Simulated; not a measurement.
## Pb, first-principles data

Pb:
Space group Fm-3m (No. 225); a = b = c = 4.882 Å, α = β = γ = 90.00°

| atom | site | symmetry | x | y | z |
|---|---|---|---|---|---|
| Pb | 4a | m-3m | 0.0000 | 0.0000 | 0.0000 |
(The calculation used a cell of 1 atom; values per cell refer to that cell.)

Space group Fm-3m (No. 225), fcc (Cu type); conventional cell a = b = c = 4.882 Å, α = β = γ = 90.00°.

Method: the unnamed program at the LDA level (PAW). The cell and atoms are relaxed at this level. Other levels are named where they apply.

### Cell and energy

| Item | Result |
|---|---|
| Volume per atom | 29.08 Å³ |
| Density | 11.83 g/cm³ |

### Electronic structure

| Quantity | Result |
|---|---|
| Electronic character | metallic (no gap) |
| Density of states at the Fermi level | 0.49 states/eV per atom (mean over ±0.08 eV) |

### Mechanics

| Property | Result |
|---|---|
| Bulk modulus (Birch–Murnaghan fit) | 52.6 GPa |
| Pressure derivative B′ | 5.1 |
| Elastic constants (relaxed ions, GPa) | C11 = 59.5, C12 = 48.2, C44 = 19.5 |
| Mechanical stability | stable (all eigenvalues of C positive) |
| Hill bulk and shear moduli | 51.9 and 11.9 GPa |
| Young's modulus | 33.2 GPa |
| Poisson's ratio | 0.39 |
| Debye temperature from the elastic constants | 110 K |

Measured values beside these (the calculation is for a static lattice, so differences also hold thermal and zero-point effects unless the basis says static lattice):

| quantity | measured | LDA | basis and source |
|---|---|---|---|
| a (Å) | 4.902 | 4.882 | static lattice; 0 K; as given in Gábor I. Csonka, John P. Perdew, Adrienn Ruzsinszky et al., Physical Review B (2009), arXiv:0903.4037 |
| B₀ (GPa) | 47.0 | 52.6 | static lattice; 0 K; corrected for temperature and zero-point phonon effects; as given in H. Levämäki, M. P. J. Punkkinen, K. Kokko et al., Physical Review B (2014), arXiv:1402.3671 |
| C11 (GPa) | 50.0 | 59.5 | temperature not stated; as given in Tobias Brink, Lena Langenohl, Hanna Bishara et al., Physical review. B. (2023), arXiv:2211.14170 |
| C12 (GPa) | 42.0 | 48.2 | temperature not stated; as given in Tobias Brink, Lena Langenohl, Hanna Bishara et al., Physical review. B. (2023), arXiv:2211.14170 |
| C44 (GPa) | 15.0 | 19.5 | temperature not stated; as given in Tobias Brink, Lena Langenohl, Hanna Bishara et al., Physical review. B. (2023), arXiv:2211.14170 |

The LDA relaxation kept the symmetry of its start. As this level gives no gap, shear constants depend on the k-mesh and smearing (Fermi–Dirac, 0.1 eV here). Spin–orbit coupling is left out wherever it is not named.

Potentials: the earlier of the program's two PAW sets. The files were generated under PBE; for other functionals the program regenerates the frozen cores, and for LDA and PBEsol the local potential too.
